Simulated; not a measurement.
Rutile MnO2: PBE at its full settings (plane-wave cutoff 520 eV, 8×8×12 k mesh (along the axes of the cell as run), Fermi–Dirac smearing 0.01 eV, spin-polarised with opposed moments, scalar-relativistic PAW data made under PBE) and at cheaper ones, in a cell of 6 atoms with Γ-centred meshes.

```json
[
 {"level and setting": "PBE", "equilibrium volume per atom (Å³/atom)": "9.37", "bulk modulus (GPa)": "225", "magnetic moment (μB)": "2.23"},
 {"level and setting": "PBE (300 eV cutoff)", "equilibrium volume per atom (Å³/atom)": "9.28", "bulk modulus (GPa)": "229", "magnetic moment (μB)": "2.23"},
 {"level and setting": "PBE (Γ point alone)", "equilibrium volume per atom (Å³/atom)": "12.86", "bulk modulus (GPa)": "28.9", "magnetic moment (μB)": "2.02"},
 {"level and setting": "PBE (2×2×2 k mesh)", "equilibrium volume per atom (Å³/atom)": "9.33", "bulk modulus (GPa)": "215", "magnetic moment (μB)": "2.12"},
 {"level and setting": "PBE (4×4×4 k mesh)", "equilibrium volume per atom (Å³/atom)": "9.37", "bulk modulus (GPa)": "225", "magnetic moment (μB)": "2.24"},
 {"level and setting": "PBE (6×6×6 k mesh)", "equilibrium volume per atom (Å³/atom)": "9.37", "bulk modulus (GPa)": "226", "magnetic moment (μB)": "2.23"},
 {"level and setting": "PBE (Fermi-Dirac smearing of 0.3 eV)", "equilibrium volume per atom (Å³/atom)": "9.37", "bulk modulus (GPa)": "215", "magnetic moment (μB)": "2.08"}
]
```

Largest shifts from the full settings: equilibrium volume per atom +37 % (PBE (Γ point alone)); bulk modulus -87 % (PBE (Γ point alone)); magnetic moment -0.21 μB (PBE (Γ point alone)), against a difference of -0.12 μB of the full result from the reference 2.35 μB (measured, 10 K, site moment of the metal atom; as tabulated in Mahajan et al. (2021), arXiv:2106.00520).

The program's density-functional and Hartree–Fock values are scalar-relativistic unless marked +SOC, with PAW data made under PBE.

Run with cheap settings on purpose, which may leave them unconverged: PBE (2×2×2 k mesh), PBE (300 eV cutoff), PBE (4×4×4 k mesh), PBE (6×6×6 k mesh), PBE (Fermi-Dirac smearing of 0.3 eV), PBE (Γ point alone).

The program is an electronic-structure code.
